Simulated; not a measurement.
SnSe2 (CdI2 type, P-3m1) is relaxed with the unnamed program at the PBE level (PAW). What lattice parameters of the conventional cell result?

a = 3.872 Å, c = 7.013 Å.

Give the free coordinates with the occupied sites.

In one choice of origin and axes:

```
atom  site  symmetry       x       y       z
----  ----  --------  ------  ------  ------
Sn      1a      -3m.  0.0000  0.0000  0.0000
Se      2d       3m.  0.3333  0.6667  0.2274
```

Is it a metal or does it have a gap at this level?

A gap of 0.69 eV, indirect.

Measured, for comparison: gap (eV) 0.98 [indirect; temperature not stated; as given in Joseph M. Gonzalez, Ivan I. Oleynik, Physical review. B. (2016), arXiv:1609.04381] against 0.69 (no spin–orbit coupling); c (Å) 6.140 [temperature not stated; as given in Joseph M. Gonzalez, Ivan I. Oleynik, Physical review. B. (2016), arXiv:1609.04381] against 7.013. The calculation is for a static lattice.

The PBE relaxation kept the symmetry of its start. The volume lies over 15 % above that of the usual cell of this phase: another minimum, or an error of the functional. A crystal of weakly bound layers computed without a dispersion correction: the cell and the soft elastic constants depend strongly on that. Spin–orbit coupling is left out wherever it is not named.

Potentials: the later of the program's two PAW sets.
